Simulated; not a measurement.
According to the unnamed program at the PBE+D3(BJ) level (PAW), Ta in the bcc (W type) structure (Im-3m) relaxes to a = 3.286 Å.

Electronic character: metallic (no gap).

An equation-of-state fit gives a bulk modulus of 208 GPa. The relaxed-ion elastic constants in GPa are C11 = 284, C12 = 167, C44 = 79.8. The elastic constants imply a Debye temperature near 262 K.

Measured, for comparison: a (Å) 3.299 [static lattice; 0 K; as given in Daniel Mejia-Rodriguez, S. B. Trickey, Physical review. B. (2018), arXiv:1807.09216] against 3.286; B₀ (GPa) 198 [static lattice; 0 K; as given in H. Levämäki, M. P. J. Punkkinen, K. Kokko et al., Physical Review B (2014), arXiv:1402.3671] against 208; C11 (GPa) 266 [0 K or low temperature; 0 K; as given in Rui Wang, Xiaoxiao Ma, Linfeng Zhang et al., Physical Review Materials (2022), arXiv:2209.12322] against 284. The calculation is for a static lattice.

The cell was relaxed with PBE+D3(BJ) under the symmetry of its start. The run is not spin-polarised. The pairwise dispersion correction was not fitted to metals. As this level gives no gap, shear constants depend on the k-mesh and smearing (Fermi–Dirac, 0.1 eV here). Scalar-relativistic: spin–orbit coupling is off unless named, which matters more the heavier the elements.

Potentials: the later of the program's two PAW sets.
